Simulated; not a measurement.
# BH4 (doublet): the correlation ladder at distance B1–H5 = 1.349 Å, cc-pVDZ, part 2 of 2

Gaussian basis; cc-pVDZ, core rule «outside noble gas», up to 1 orbitals frozen. Earlier steps stand in the parts before.

## 13. CASSCF and NEVPT2, 3 electrons in 3 orbitals

File in.yaml:

```yaml
crystal:
  periodic: [false, false, false]
  atoms:
    - {symbol: B, position_ang: [-0.003024, 0.005823, 0.005767]}
    - {symbol: H, position_ang: [0.411661, 0.818318, 0.816420]}
    - {symbol: H, position_ang: [-0.427351, -0.801871, 0.816228]}
    - {symbol: H, position_ang: [-0.415836, 0.814469, -0.809676]}
    - {symbol: H, position_ang: [0.463963, -0.893374, -0.884833]}
basis:
  gaussian: {orbitals: cc-pVDZ}
magnetization: {spin_polarized: false, initial_magnetization: 1}
correlation: {method: sc_nevpt2, electrons: outside_noble_gas, active_space: {window: {electrons: 3, orbitals: 3}}}
```

The run is started by

```bash
$ dft run in.yaml --threads 1 --pin off --events-out ev --progress --plain --max-ram 3840MiB --backend cpu
```

The log of the run:

```text
Functional definition: HF
  name "HF"
  cite "Fock, Z. Phys. 61, 126 (1930) doi:10.1007/BF01340294"
  parent pbe
  exchange = exact_x
  correlation = 0
301 factors; integrals over basis functions are off by at most 9.5e-4 eV
mean field evaluation 1: about -730.4920 eV, gradient 9.9e0 eV
mean field evaluation 2: about -730.4922 eV, gradient 9.9e0 eV
mean field evaluation 4: about -730.9072 eV, gradient 3.1e-1 eV
mean field evaluation 8: about -730.9084 eV, gradient 3.1e-6 eV
mean field -730.90842939 eV, -26.8603893524 hartree, gradient 3.5e-6 eV, S^2 0.750000; 0 other end points of the search recorded, 0 dependent functions left out
reference -730.90842939 eV, -26.8603893524 hartree; 5, 4 occupied and 29, 30 virtual orbitals, 301 factors
state -731.35757930 eV, -26.8768953073 hartree
state -731.35757930 eV, -26.8768953073 hartree; corrected -734.28805988 eV, -26.9845884824 hartree
Total energy: -734.28805988 eV, -26.9845884824 hartree
```

It took 0.24 s on 1 thread of AMD EPYC 7R13, shared host.

From the report: 9 determinants; active occupations 1.97, 1.00, 0.02.

## 14. CASSCF and MRCISD+Q, 7 electrons in 8 orbitals

Changes to in.yaml since step 13:

```diff
@@ -11,2 +11,2 @@
 magnetization: {spin_polarized: false, initial_magnetization: 1}
-correlation: {method: sc_nevpt2, electrons: outside_noble_gas, active_space: {window: {electrons: 3, orbitals: 3}}}
+correlation: {method: fic_mrcisd_q, electrons: outside_noble_gas, active_space: {window: {electrons: 7, orbitals: 8}, shells: [{species: B, l: s, shell: 2}, {species: B, l: p, shell: 2}, {species: H, l: s, shell: 1}]}}
```

The command is unchanged.

The log of the run, cut to the lines that bear on the results:

```text
Functional definition: HF
  name "HF"
  cite "Fock, Z. Phys. 61, 126 (1930) doi:10.1007/BF01340294"
  parent pbe
[...]
639 factors; integrals over basis functions are off by at most 1.9e-7 eV
[...]
mean field -730.90843879 eV, -26.8603896979 hartree, gradient 3.4e-6 eV, S^2 0.750000; 0 other end points of the search recorded, 0 dependent functions left out
reference -730.90843879 eV, -26.8603896979 hartree; 5, 4 occupied and 29, 30 virtual orbitals, 639 factors
state -732.72458131 eV, -26.9271317046 hartree
contracted CI cycle   1: correlation 0.00000000 eV, 0.0000000000 hartree, residual 1.21e1 eV
contracted CI cycle   2: correlation -2.18159944 eV, -0.0801723006 hartree, residual 2.56e0 eV
contracted CI cycle   3: correlation -2.27422393 eV, -0.0835761879 hartree, residual 5.15e-1 eV
contracted CI cycle   4: correlation -2.27827285 eV, -0.0837249831 hartree, residual 1.25e-1 eV
contracted CI cycle   5: correlation -2.27849850 eV, -0.0837332755 hartree, residual 2.83e-2 eV
contracted CI cycle   6: correlation -2.27850946 eV, -0.0837336784 hartree, residual 5.99e-3 eV
contracted CI cycle   7: correlation -2.27850993 eV, -0.0837336954 hartree, residual 1.15e-3 eV
state -732.72458131 eV, -26.9271317046 hartree; corrected -735.09767173 eV, -27.0143411689 hartree
Total energy: -735.09767173 eV, -27.0143411689 hartree
Checks for a lower state left out: starts, orbital_swaps
```

Wall time 2.4 s (1 thread of AMD EPYC 7R13, shared host); peak memory 0.26 GiB.

From the report: 1,980 determinants; active occupations 1.98, 1.97, 1.96, 1.01, 0.03, 0.02, 0.02, 0.02.

## 15. CASSCF and MRCISD+Q(relaxed), 7 electrons in 8 orbitals

Changes to in.yaml since step 14:

```diff
@@ -11,2 +11,2 @@
 magnetization: {spin_polarized: false, initial_magnetization: 1}
-correlation: {method: fic_mrcisd_q, electrons: outside_noble_gas, active_space: {window: {electrons: 7, orbitals: 8}, shells: [{species: B, l: s, shell: 2}, {species: B, l: p, shell: 2}, {species: H, l: s, shell: 1}]}}
+correlation: {method: fic_mrcisd_q_relaxed, electrons: outside_noble_gas, active_space: {window: {electrons: 7, orbitals: 8}, shells: [{species: B, l: s, shell: 2}, {species: B, l: p, shell: 2}, {species: H, l: s, shell: 1}]}}
```

The command is unchanged.

The log of the run, cut to the lines that bear on the results:

```text
Functional definition: HF
  name "HF"
  cite "Fock, Z. Phys. 61, 126 (1930) doi:10.1007/BF01340294"
  parent pbe
[...]
639 factors; integrals over basis functions are off by at most 1.9e-7 eV
[...]
mean field -730.90843879 eV, -26.8603896979 hartree, gradient 3.4e-6 eV, S^2 0.750000; 0 other end points of the search recorded, 0 dependent functions left out
reference -730.90843879 eV, -26.8603896979 hartree; 5, 4 occupied and 29, 30 virtual orbitals, 639 factors
state -732.72458131 eV, -26.9271317046 hartree
contracted CI cycle   1: correlation 0.00000000 eV, 0.0000000000 hartree, residual 1.21e1 eV
contracted CI cycle   2: correlation -2.18159944 eV, -0.0801723006 hartree, residual 2.77e0 eV
contracted CI cycle   3: correlation -2.29022771 eV, -0.0841643161 hartree, residual 8.95e-1 eV
contracted CI cycle   4: correlation -2.30214380 eV, -0.0846022241 hartree, residual 2.98e-1 eV
contracted CI cycle   5: correlation -2.30348236 eV, -0.0846514154 hartree, residual 1.05e-1 eV
contracted CI cycle   6: correlation -2.30365128 eV, -0.0846576230 hartree, residual 3.81e-2 eV
contracted CI cycle   7: correlation -2.30367503 eV, -0.0846584960 hartree, residual 1.62e-2 eV
contracted CI cycle   8: correlation -2.30367986 eV, -0.0846586733 hartree, residual 7.17e-3 eV
contracted CI cycle   9: correlation -2.30368089 eV, -0.0846587114 hartree, residual 3.57e-3 eV
contracted CI cycle  10: correlation -2.30368111 eV, -0.0846587194 hartree, residual 1.55e-3 eV
contracted CI cycle  11: correlation -2.30368115 eV, -0.0846587209 hartree, residual 6.64e-4 eV
state -732.72458131 eV, -26.9271317046 hartree; corrected -735.12637828 eV, -27.0153961154 hartree
Total energy: -735.12637828 eV, -27.0153961154 hartree
Checks for a lower state left out: starts, orbital_swaps
```

Wall time 2.8 s (1 thread of AMD EPYC 7R13, shared host); peak memory 0.26 GiB.

From the report: 1,980 determinants; active occupations 1.98, 1.97, 1.96, 1.01, 0.03, 0.02, 0.02, 0.02.

## 16. CASSCF and NEVPT2, 7 electrons in 8 orbitals

Changes to in.yaml since step 15:

```diff
@@ -11,2 +11,2 @@
 magnetization: {spin_polarized: false, initial_magnetization: 1}
-correlation: {method: fic_mrcisd_q_relaxed, electrons: outside_noble_gas, active_space: {window: {electrons: 7, orbitals: 8}, shells: [{species: B, l: s, shell: 2}, {species: B, l: p, shell: 2}, {species: H, l: s, shell: 1}]}}
+correlation: {method: sc_nevpt2, electrons: outside_noble_gas, active_space: {window: {electrons: 7, orbitals: 8}, shells: [{species: B, l: s, shell: 2}, {species: B, l: p, shell: 2}, {species: H, l: s, shell: 1}]}}
```

Same command.

The log of the run:

```text
Functional definition: HF
  name "HF"
  cite "Fock, Z. Phys. 61, 126 (1930) doi:10.1007/BF01340294"
  parent pbe
  exchange = exact_x
  correlation = 0
639 factors; integrals over basis functions are off by at most 1.9e-7 eV
mean field evaluation 1: about -730.4920 eV, gradient 9.9e0 eV
mean field evaluation 2: about -730.4922 eV, gradient 9.9e0 eV
mean field evaluation 4: about -730.9072 eV, gradient 3.1e-1 eV
mean field evaluation 8: about -730.9084 eV, gradient 3.0e-6 eV
mean field -730.90843879 eV, -26.8603896979 hartree, gradient 3.4e-6 eV, S^2 0.750000; 0 other end points of the search recorded, 0 dependent functions left out
reference -730.90843879 eV, -26.8603896979 hartree; 5, 4 occupied and 29, 30 virtual orbitals, 639 factors
state -732.72458131 eV, -26.9271317046 hartree
state -732.72458131 eV, -26.9271317046 hartree; corrected -734.48265566 eV, -26.9917397452 hartree
Total energy: -734.48265566 eV, -26.9917397452 hartree
Checks for a lower state left out: starts, orbital_swaps
```

Wall time 1.4 s (1 thread of AMD EPYC 7R13, shared host).

From the report: 1,980 determinants; active occupations 1.98, 1.97, 1.96, 1.01, 0.03, 0.02, 0.02, 0.02.

## 17. Full CI

Changes to in.yaml since step 16:

```diff
@@ -11,2 +11,2 @@
 magnetization: {spin_polarized: false, initial_magnetization: 1}
-correlation: {method: sc_nevpt2, electrons: outside_noble_gas, active_space: {window: {electrons: 7, orbitals: 8}, shells: [{species: B, l: s, shell: 2}, {species: B, l: p, shell: 2}, {species: H, l: s, shell: 1}]}}
+correlation: {method: fci, electrons: outside_noble_gas}
```

The run is started by

```bash
$ dft run in.yaml --threads 2 --pin off --events-out ev --progress --plain --max-ram 34560MiB --backend cuda --devices 0, --max-vram 37GiB
```

The log of the run:

```text
Functional definition: HF
  name "HF"
  cite "Fock, Z. Phys. 61, 126 (1930) doi:10.1007/BF01340294"
  parent pbe
  exchange = exact_x
  correlation = 0
639 factors; integrals over basis functions are off by at most 1.9e-7 eV
mean field evaluation 1: about -730.4920 eV, gradient 9.9e0 eV
mean field evaluation 2: about -730.4922 eV, gradient 9.9e0 eV
mean field evaluation 4: about -730.9073 eV, gradient 3.1e-1 eV
mean field evaluation 8: about -730.9084 eV, gradient 3.1e-6 eV
mean field -730.90843879 eV, -26.8603896979 hartree, gradient 3.5e-6 eV, S^2 0.750000; 0 other end points of the search recorded, 0 dependent functions left out
mean field evaluation 16: about -731.0668 eV, gradient 1.6e-1 eV
1 core orbitals not correlated: weight in the atoms' cores, before any rotation towards them, 1.000 or more for the frozen orbitals, at most 0.000 for the correlated occupied ones
reference -730.90843879 eV, -26.8603896979 hartree; 4, 3 occupied and 29, 30 virtual orbitals, 639 factors
state -735.10748261 eV, -27.0147017122 hartree
Total energy: -735.10748261 eV, -27.0147017122 hartree
```

It took 10 s on 1 × H100 (card shared with other runs) with 2 threads of AMD EPYC 7R13, shared host; peak host memory 0.88 GiB.

From the report: 111,624,920 determinants, symmetry A'.

## 18. How many determinants matter

Natural occupations of the FCI state about the gap (report; correlated orbitals 1 to 10): 1.963, 1.944, 1.937, 0.999, 0.033, 0.023, 0.018, 0.018, 0.010, 0.010. The count of effectively unpaired electrons, Σ n²(2 − n)², is 1.04; a single determinant of this spin has 1.

## 19. Misses and costs

The yardstick is full CI for this spin, exact in this basis with these frozen cores. Rows without a time come out of other runs: HF, MP2 and CCSD of CCSD(T), CCSDT of CCSDT(Q), CASSCF and MRCISD of the multireference runs. The times of RCCSD(T), UCCSD(T) include forces.

Differences are taken before rounding.

```csv
method,energy from the lowest RHF (meV),from FCI (meV),time
RHF,0.0,+4199.1,
UHF,-160.1,+4039.0,
RMP2,-3331.3,+867.8,
UMP2,-3293.2,+905.9,
CISD,-3921.7,+277.4,0.49 s
RCCSD,-4085.5,+113.6,
UCCSD,-4087.1,+112.0,
RCCSD(T),-4175.9,+23.1,1.2 s
UCCSD(T),-4174.7,+24.4,1.2 s
BCCD(T),-4175.3,+23.8,1.1 s
RCCSDT,-4195.3,+3.7,
UCCSDT,-4195.4,+3.7,
CISDTQ,-4193.0,+6.0,3.6 s (GPU)
RCCSDT(Q),-4198.5,+0.6,8 s
UCCSDT(Q),-4198.5,+0.6,6.5 s
RCCSDTQ,-4198.9,+0.1,9 s (GPU)
UCCSDTQ,-4199.0,0.0,9 s (GPU)
CASSCF pair,-449.1,+3749.9,
NEVPT2 pair,-3379.6,+819.4,0.24 s
MRCISD pair,-3969.9,+229.1,
MRCISD+Q pair,-4211.5,-12.4,0.52 s
CASSCF valence,-1816.2,+2382.9,
NEVPT2 valence,-3574.2,+624.8,1.4 s
MRCISD valence,-4094.7,+104.4,
MRCISD+Q valence,-4189.2,+9.8,2.4 s
MRCISD+Q(relaxed) valence,-4217.9,-18.9,2.8 s
FCI,-4199.1,0,10 s (GPU)
```

Some runs used a GPU and others CPU threads alone; cost is compared among the CPU runs only.

Among the levels timed on like hardware, those that no quicker one beats, quickest first: NEVPT2 pair (0.24 s, +819.4 meV); CISD (0.49 s, +277.4 meV); MRCISD+Q pair (0.52 s, -12.4 meV); MRCISD+Q valence (2.4 s, +9.8 meV); UCCSDT(Q) (6.5 s, +0.6 meV).

## 20. Summary of results

What follows sums up all 2 parts.

```
                         quantity                                                                                                                                                    value
         FCI below the RHF energy                                                                                                                                               -4.1991 eV
                    RMP2 from FCI                                                                                                                                               +867.8 meV
                    UMP2 from FCI                                                                                                                                               +905.9 meV
                   RCCSD from FCI                                                                                                                                               +113.6 meV
                RCCSD(T) from FCI                                                                                                                                                +23.1 meV
                UCCSD(T) from FCI                                                                                                                                                +24.4 meV
               RCCSDT(Q) from FCI                                                                                                                                                 +0.6 meV
               UCCSDT(Q) from FCI                                                                                                                                                 +0.6 meV
             NEVPT2 pair from FCI                                                                                                                                               +819.4 meV
           MRCISD+Q pair from FCI                                                                                                                                                -12.4 meV
          NEVPT2 valence from FCI                                                                                                                                               +624.8 meV
levels within 1 kcal/mol (43 meV)  RCCSD(T), UCCSD(T), BCCD(T), RCCSDT, UCCSDT, CISDTQ, RCCSDT(Q), UCCSDT(Q), RCCSDTQ, UCCSDTQ, MRCISD+Q pair, MRCISD+Q valence, MRCISD+Q(relaxed) valence
                    T1 diagnostic                                                                                                                                                    0.019
   effectively unpaired electrons                                                                                                                                                     1.04
```

**Reading.** RCCSD(T) lands +23.1 meV from the yardstick (0.6 % of the correlation energy). MRCISD+Q pair, MRCISD+Q(relaxed) valence fall below full CI: the +Q correction isn't variational, and the cores differ from full CI's. One determinant dominates. Of the multireference levels listed MRCISD+Q valence comes nearest in total energy (+9.8 meV), which doesn't show that its space is the better one. These misses are within one basis, not against nature; the frozen cores of restricted and unrestricted runs differ, which can shift their rows.

For cost: UCCSDT(Q) gets within 0.6 meV in 6.5 s; the quickest level in the cost chart, NEVPT2 pair, takes 0.24 s and misses by 819.4 meV.
